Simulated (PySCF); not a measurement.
**2,2,2-trifluoroethanol (C₂H₃F₃O): geometry, NMR shifts, spin-spin couplings, electronic excitations and core binding energies**

Aim: predict the NMR shifts, spin-spin couplings, electronic excitations and core binding energies of 2,2,2-trifluoroethanol (C₂H₃F₃O) (`OCC(F)(F)F`).

Programs: PySCF 2.14.0, with density-fitted response routines of our own. Each step states its level of theory. These are calculated values for one molecule in the gas phase, unless marked as measured. Atoms count from 0, in the outputs and in this text.

## 1. The molecule as given

9 atoms, charge 0, multiplicity 1; geometry from: MMFF94s.

Bonds of the start (Å): O0–C1 1.44, C1–C2 1.53, C2–F3 1.35, C2–F4 1.35, C2–F5 1.35, O0–H6 0.98, C1–H7 1.09, C1–H8 1.09.

## 2. Relaxing the molecule at PBE0-D3(BJ)/def2-SVP

Job settings and geometry (Å):

```
{"job": {"xc": "PBE0", "basis": "def2-SVP", "d3": "d3bj", "grid": 1, "kind": "geom"}, "charge": 0, "multiplicity": 1}
O     -1.637990    -0.216435     0.175403
C     -0.398720     0.483136     0.363396
C      0.823905    -0.280070    -0.139993
F      0.658546    -0.623887    -1.439188
F      1.939099     0.477033    -0.053724
F      1.034298    -1.412377     0.562849
H     -1.643658    -0.561519    -0.737247
H     -0.295063     0.694989     1.431588
H     -0.480417     1.439130    -0.163083
```

Command:

```
> OMP_NUM_THREADS=1 python probes_run.py task.json out
```

The driver reads the jobs from task.json and runs them one after another.

**Question.** This job is followed by: GIAO PBE0/pcSseg-1 NMR shielding, non-relativistic, gas phase; B3LYP/pcJ-1 indirect spin-spin coupling, non-relativistic, gas phase; TDDFT CAM-B3LYP/def2-SVPD, vertical, gas phase, core orbitals frozen in the response; GIAO HF/pcSseg-2 NMR shielding, non-relativistic, gas phase; delta-SCF UKS SCAN, pcX-2 on the ionised atom, pcseg-1 elsewhere, spin-free X2C. What will the session give for the following? point group; rotational constants (main isotopes); 13C shifts against TMS (PBE0/pcSseg-1); 1H shifts against TMS (PBE0/pcSseg-1, means over atoms taken as alike); 17O shifts against H2O (PBE0/pcSseg-1); 19F shifts against CFCl3 (PBE0/pcSseg-1, means over atoms taken as alike); largest coupling of the table (B3LYP/pcJ-1); lowest singlet (CAM-B3LYP/def2-SVPD); brightest single state of those computed; lowest triplet; vertical ionisation energy (ΔSCF); C1s binding energies, SCAN/pcX-2; O1s binding energies, SCAN/pcX-2; F1s binding energies, SCAN/pcX-2; range of the shift of F3.

The runs gave:

```
                                                                 quantity                          value
                                                              point group                             C1
                                     rotational constants (main isotopes)           5.36, 2.86, 2.83 GHz
                                   13C shifts against TMS (PBE0/pcSseg-1)                129.7, 64.7 ppm
   1H shifts against TMS (PBE0/pcSseg-1, means over atoms taken as alike)                 3.77, 0.57 ppm
                                   17O shifts against H2O (PBE0/pcSseg-1)                       11.6 ppm
19F shifts against CFCl3 (PBE0/pcSseg-1, means over atoms taken as alike)                      -93.7 ppm
                                 measured, and computed on the same scale          F3 δ -77.8, -93.7 ppm
                              largest coupling of the table (B3LYP/pcJ-1)       1J(C,F) C2–F3, -345.8 Hz
                                     lowest singlet (CAM-B3LYP/def2-SVPD)    7.73 eV (160 nm), f = 0.006
                                 brightest single state of those computed  state 10, 11.02 eV, f = 0.056
                                                           lowest triplet                        7.35 eV
                                        vertical ionisation energy (ΔSCF)                       11.83 eV
                                         C1s binding energies, SCAN/pcX-2        C2 298.46, C1 293.55 eV
                                         O1s binding energies, SCAN/pcX-2                   O0 539.85 eV
                                         F1s binding energies, SCAN/pcX-2                   F3 694.28 eV
                                                 range of the shift of F3             -93.7 to -61.9 ppm
```

Relaxing lowered the energy by 0.118 eV in 7 steps; the close pair that moved most is O0–C1, from 1.435 to 1.387 Å. H7, H8 (mean) (hydrogen on an sp3 CH2 bonded to O) lies farthest downfield among hydrogen, at 3.77 ppm; its carbon carries O, hence the downfield position. At PBE0/pcSseg-1: Shielding is most anisotropic at F3, F4, F5 (span 163 ppm, paramagnetic term -202 ppm). Vibration, temperature and solvent are missing from the calculation, and it holds one conformer, so part of the miss against the measured shifts is not the functional's. Density functionals describe couplings to fluorine poorly, F–F couplings above all, so those rows are rough. The one measured coupling, C1–H7, differs from the computed size by 2.2 Hz; vibrational averaging and surroundings are not included. The lowest singlet, at 7.73 eV, is HOMO→LUMO 0.88 and is weak; of the 10 states computed, the strongest absorption comes from state 10 at 11.02 eV (the last computed, so partners may be missing). The lowest triplet lies 0.38 eV below the lowest singlet (triplets in Tamm-Dancoff, singlets in full TDDFT). The orbital energy would give 10.52 eV for ionisation, ΔSCF gives 11.83 eV. The C1s levels kept as sound span 4.92 eV, from C1 (sp3 CH2 bonded to O) up to C2 (CF3 carbon). In ppm, F3 (with its like atoms) moves most: its shift spreads over 31.8 ppm, from -93.7 (PBE0/pcSseg-1) to -61.9 (HF/pcSseg-2).

**Sources of the measured values.**

G. Saielli, R. Bini, A. Bagno, Computational 19F NMR. 2. Organic compounds, RSC Adv. 2014, ESI (exp. from Berger-Braun-Kalinowski 1994 and Everett 1995) reports: 19F shift of F3, F4, F5 against CFCl3 (phase not stated) -77.8 ppm.

Run times: 6 timed runs behind this (inputs of 9 atoms) took 7.8 to 37 s of wall time each (median 23 s), on one thread of Arm Neoverse V1. Of these: PBE0/pcSseg-1 NMR shielding, 7.8 s; HF/pcSseg-2 NMR shielding, 12 s; PBE0-D3(BJ)/def2-SVP geometry optimisation, 26 s; B3LYP/pcJ-1 indirect spin-spin coupling, 32 s; TDDFT CAM-B3LYP/def2-SVPD, 37 s. The times give a sense of scale, and aren't a controlled comparison. The hosts were shared with other jobs, which can slow a run.
